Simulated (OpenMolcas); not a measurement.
**One shape, several levels: SO2 (sulfur dioxide)**

Aim: a comparison of 3 runs (CCSD(T)/ANO-L-VDZ, CCSD(T)/ANO-L-VDZP, CCSD(T)/ANO-L-VTZP) of SO2 (sulfur dioxide). 

Program for the calculation: OpenMolcas 26.06.

5 further runs of the same task are left out: 1 for a known fault of the program, 4 that didn't finish.

**What is known from experiment.**

In its ground state SO$_2$ is a bent molecule with two equivalent, short S–O bonds of multiple-bond character, whose motions are a symmetric stretch $\nu_1$, a bend $\nu_2$ and an antisymmetric stretch $\nu_3$.

For the ground state, FTIR absorption of 1000 µL/L SO$_2$ in SF$_6$ at about atmospheric pressure has its characteristic peak at $1360$ cm$^{-1}$ [2]. The source calls this the symmetrical stretch [2], but the position is that of $\nu_3$; $\nu_1$ lies well below it. The monomer in its stable site in solid argon at 10 K has $\nu_3$ at $1355.0$ cm$^{-1}$ [3], and the small difference may come from the matrix.

Most of the values here are for the excited $\tilde{C}\,^1B_2$ state. Its 0–0 origin, from rotationally resolved UV spectra of earlier work, is $42573.450 \pm 0.004$ cm$^{-1}$ (uncertainties for this state are $2\sigma$) [1]. This origin includes the change in zero-point energy, which puts it roughly 700 cm$^{-1}$ below the difference between the potential minima. The same earlier work gives $\nu_2 = 377.483 \pm 0.004$ cm$^{-1}$, and a Coriolis-deperturbed fit based on earlier data gives $\nu_1 = 960.047 \pm 0.019$ cm$^{-1}$ [1].

IR-UV double resonance fluorescence in a supersonic jet places the $\nu_3$ fundamental at $212.576 \pm 0.006$ cm$^{-1}$ and the deperturbed levels $(0,0,3)$ and $(0,0,5)$ at $890.943 \pm 0.011$ and $1595.795 \pm 0.013$ cm$^{-1}$ [1]. The step from one to three quanta is thus 678 cm$^{-1}$, more than three times the fundamental, so no harmonic ladder describes this mode. Combination levels include $(0,1,1)$ at $582.196 \pm 0.010$ cm$^{-1}$, also deperturbed, and $(1,0,1)$ at $1261.311 \pm 0.007$ cm$^{-1}$ [1].

The effective rotational constants of the $\tilde{C}$ zero-point level, again from earlier work, are $A = 1.15050 \pm 0.00009$, $B = 0.34751 \pm 0.00005$ and $C = 0.26537 \pm 0.00004$ cm$^{-1}$ [1]. With one quantum of $\nu_3$ they become $1.1474 \pm 0.0016$, $0.3444 \pm 0.0005$ and $0.2614 \pm 0.0004$ cm$^{-1}$ [1].

In the absorption band between 190 and 220 nm, trace SO$_2$ in SF$_6$ has a peak at $205.79$ nm, located from the common zero of first-derivative spectra taken with an excimer lamp [4]. It is a single vibronic feature and not a vertical excitation energy.

Double ionisation of an effusive jet by $40.81$ eV photons, followed by electron and ion coincidences, yields O$_2^+$ + S$^+$ with an onset at about $35.3$ eV and peak intensity at about $36.2$ eV [5]. The channel arises from dication states in the region of $^3B_1$, $^1B_1$ and $^1B_2$, and its onset is well above the thermodynamic threshold for ground-state products [5].

Sources

[1] "Observation of b$_2$ symmetry vibrational levels of the SO$_2$ $\tilde{\mbox{C}}$ $^1$B$_2$ state: Vibrational level staggering, Coriolis interactions, and rotation-vibration constants" (2016, arXiv:1604.06817)
[2] "Electrochemical and Infrared Absorption Spectroscopy Detection of SF6 Decomposition Products" (2017, doi:10.3390/s17112627)
[3] "Structure and IR Spectroscopic Properties of HNCO Complexes with SO2 Isolated in Solid Argon" (2021, doi:10.3390/molecules26216441)
[4] "Application of Excimer Lamp in Quantitative Detection of SF6 Decomposition Component SO2" (2021, doi:10.3390/s21248165)
[5] "Abiotic molecular oxygen production -- ionic pathway from sulphur dioxide" (2021, arXiv:2108.12672)

This is context; the session makes no direct comparison.

### Step 1. The molecule

SO2 has 3 atoms, charge 0, and is taken as a singlet. As SMILES, `O=S=O`. Geometry: relaxed at GFN2-xTB.

Bond lengths: O1–S2 1.434 Å, S2–O3 1.434 Å. Angles: O1–S2–O3 116.4°.

### Step 2. The energy at CCSD(T)/ANO-L-VDZ (run 1)

Contents of input.xyz:

```xyz
3

O     -0.970250     0.629650    -0.459050
S      0.280030     0.371410     0.194090
O      0.690220    -1.001060     0.264960
```

Contents of job.inp:

```
>>> EXPORT MOLCAS_PRINT=2

&GATEWAY
 Coord=input.xyz
 Basis=ANO-L-VDZ
 Group=NoSym

&SEWARD

&SCF
 PrOrbitals=1 1

&RASSCF
 FileOrb=$Project.ScfOrb
 Spin=1
 Nactel=0 0 0
 Inactive=16
 Ras2=0
 OutOrbitals=Canonical
 OrbListing=Nothing

&MOTRA
 JobIph
 Frozen=7

&CCSDT
 CCT
 Triples=2
 Iterations=50
 Extrapolation=5 4
```

Launch:

```bash
$ export MOLCAS_MEM=1860
$ pymolcas job.inp > job.log
```

Log:

```text
--- Start Module: gateway ---
[...]
--- Stop Module: gateway /rc=_RC_ALL_IS_WELL_ ---
[...]
      Basis functions           31
[...]
       Convergence after  12 Iterations
[...]
::    Total SCF energy                               -546.9701563227
[...]
      Total spin, S                                     0.0000000000
[...]
      Number of active orbitals                  0
[...]
      Spin quantum number                      0.0
[...]
      Active orbitals                            0
[...]
      Number of CSFs                             1
[...]
      Number of root(s) required                 1
[...]
      Convergence after  4 iterations
[...]
      Natural orbitals and occupation numbers for root  1
      ************************************************************************************************************************
      *                                                    Final results                                                     *
      ************************************************************************************************************************
[...]
::    RASSCF root number  1 Total energy:   -546.97015632
[...]
      Total electronic charge=   32.000000
      Total            charge=   -0.000000
[...]
      Dipole Moment (debye):
      Origin of the operator (angstrom)=    0.0699    0.0928    0.0485
                   X=  1.7610E+00               Y=  2.3365E+00               Z=  1.2206E+00           Total=  3.1702E+00
      Quadrupole Moment (debye*angstrom):
[...]
--- Start Module: motra ---
[...]
      *** WARNING: Default frozen orbitals is overwritten by user input.
      *** Default values:   7
[...]
--- Stop Module: motra /rc=_RC_ALL_IS_WELL_ ---
--- Start Module: ccsdt ---
[...]
      Convergence after                    16  Iterations
      Total energy (diff) :    -547.30327884      -0.00000006
[...]
 METHOD                       : CCSD+T(CCSD)+<T3(1)WT1> = CCSD(T)
[...]
       CCSD     =      -547.3032788373640
[...]
--- Stop Module: ccsdt /rc=_RC_ALL_IS_WELL_ ---
[...]
```

Run time: 3 s. Hardware: 1 thread of Arm Neoverse V1, shared host; peak memory 0.37 GiB.

### Step 3. The energy at CCSD(T)/ANO-L-VDZP (run 2)

input.xyz is that of step 2.

Contents of job.input:

```
&GATEWAY
 Coord
 input.xyz
 Basis
 ANO-L-VDZP
 Group
 NoSym

&SEWARD

&SCF
 PrOrbitals
 1 1

&RASSCF
 FileOrb
 $Project.ScfOrb
 Spin
 1
 Nactel
 0 0 0
 Inactive
 16
 Ras2
 0
 OutOrbitals
 Canonical
 OrbListing
 Nothing

&MOTRA
 JobIph
 Frozen
 7

&CCSDT
 CCT
 Triples
 2
 Iterations
 50
 Extrapolation
 5 4
```

Launch:

```bash
$ export MOLCAS_MEM=1860
$ pymolcas job.input > job.log
```

Log:

```text
--- Start Module: gateway ---
[...]
--- Stop Module: gateway /rc=_RC_ALL_IS_WELL_ ---
[...]
      Basis functions           46
[...]
       Convergence after  11 Iterations
[...]
::    Total SCF energy                               -547.2638510189
[...]
      Total spin, S                                     0.0000000000
[...]
      Number of active orbitals                  0
[...]
      Spin quantum number                      0.0
[...]
      Active orbitals                            0
[...]
      Number of CSFs                             1
[...]
      Number of root(s) required                 1
[...]
      Convergence after  4 iterations
[...]
      Natural orbitals and occupation numbers for root  1
      ************************************************************************************************************************
      *                                                    Final results                                                     *
      ************************************************************************************************************************
[...]
::    RASSCF root number  1 Total energy:   -547.26385102
[...]
      Total electronic charge=   32.000000
      Total            charge=   -0.000000
[...]
      Dipole Moment (debye):
      Origin of the operator (angstrom)=    0.0699    0.0928    0.0485
                   X=  1.2764E+00               Y=  1.6942E+00               Z=  8.8482E-01           Total=  2.2984E+00
      Quadrupole Moment (debye*angstrom):
[...]
--- Start Module: motra ---
[...]
      *** WARNING: Default frozen orbitals is overwritten by user input.
      *** Default values:   7
[...]
--- Stop Module: motra /rc=_RC_ALL_IS_WELL_ ---
--- Start Module: ccsdt ---
[...]
      Convergence after                    14  Iterations
      Total energy (diff) :    -547.78693487      -0.00000002
[...]
 METHOD                       : CCSD+T(CCSD)+<T3(1)WT1> = CCSD(T)
[...]
       CCSD     =      -547.7869348668688
[...]
--- Stop Module: ccsdt /rc=_RC_ALL_IS_WELL_ ---
[...]
```

It took 5.7 s on 1 thread of Arm Neoverse V1, shared host; peak memory 0.38 GiB.

### Step 4. A single-point energy at CCSD(T)/ANO-L-VTZP (Cholesky decomposition) (run 3)

input.xyz is that of step 3.

Contents of job.input:

```
&GATEWAY
 Coord = input.xyz
 Basis = ANO-L-VTZP
 Group = NoSym

&SEWARD
 High

&SCF
 PrOrbitals = 1 1

&CHCC
 Frozen = 7

&CHT3
 Frozen = 7
```

Launch:

```bash
$ export MOLCAS_MEM=1860
$ pymolcas job.input > job.log
```

Log:

```text
--- Start Module: gateway ---
[...]
--- Stop Module: gateway /rc=_RC_ALL_IS_WELL_ ---
[...]
      Basis functions           94
[...]
       Convergence after  11 Iterations
[...]
::    Total SCF energy                               -547.3084758362
[...]
      Total spin, S                                     0.0000000000
[...]
      Total electronic charge=   32.000000
      Total            charge=   -0.000000
[...]
      Dipole Moment (debye):
      Origin of the operator (angstrom)=    0.0699    0.0928    0.0485
                   X=  1.2289E+00               Y=  1.6311E+00               Z=  8.5191E-01           Total=  2.2128E+00
      Quadrupole Moment (debye*angstrom):
[...]
--- Start Module: chcc ---
[...]
--- Stop Module: chcc /rc=_RC_ALL_IS_WELL_ ---
[...]
--- Start Module: cht3 ---
[...]
--- Stop Module: cht3 /rc=_RC_ALL_IS_WELL_ ---
[...]
```

It took 2.3 min on 1 thread of Arm Neoverse V1, shared host; peak memory 0.12 GiB.

### Step 5. All runs side by side

```tsv
run	level	integral approximation	module	energy (Eh)	dipole moment (D) of the reference	HOMO energy (eV)	LUMO energy (eV)	wall time
1	CCSD(T)/ANO-L-VDZ	none	–	-547.319229	3.17	-13.70	-1.22	3 s
2	CCSD(T)/ANO-L-VDZP	none	–	-547.807917	2.30	-13.78	0.04	5.7 s
3	CCSD(T)/ANO-L-VTZP (Cholesky decomposition)	CD high	chcc	-547.983715	2.21	-13.61	0.16	2.3 min
```

### Step 6. What came out

```
                                          quantity          value
                               run 3: total energy  -547.98371 Eh
         run 3: dipole moment (mean-field density)         2.21 D
        run 3: HOMO energy (Hartree–Fock orbitals)      -13.61 eV
        run 3: LUMO energy (Hartree–Fock orbitals)        0.16 eV
      run 3: HOMO–LUMO gap (Hartree–Fock orbitals)       13.77 eV
run 3: correlation energy (7 core orbitals frozen)     -675.2 mEh
                             run 3: (T) correction     -32.82 mEh
```

What this shows: Over the runs the total energy spans 18.082 eV. All runs together took 2.5 min, the longest 2.3 min.
